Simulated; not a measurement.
**Question.** Li2Se (anti-fluorite, space group No. 225) is relaxed with plane-wave PAW PBE. What lattice parameters of the conventional cell result?

**Answer.** a = 6.006 Å.

**Question.** Is it a metal or does it have a gap at this level?

**Answer.** A gap of 2.98 eV, indirect.

Measured, for comparison: a (Å) 6.002 [temperature not stated; as given in Syrotyuk, Shved, Condensed Matter Physics (2015), arXiv:1510.06546] against 6.006. The calculation is for a static lattice.

Space group Fm-3m (anti-fluorite). Symmetry was held in the PBE relaxation. Scalar-relativistic: spin–orbit coupling is off unless named, which matters more the heavier the elements.

Potentials: the later of the program's two PAW sets.
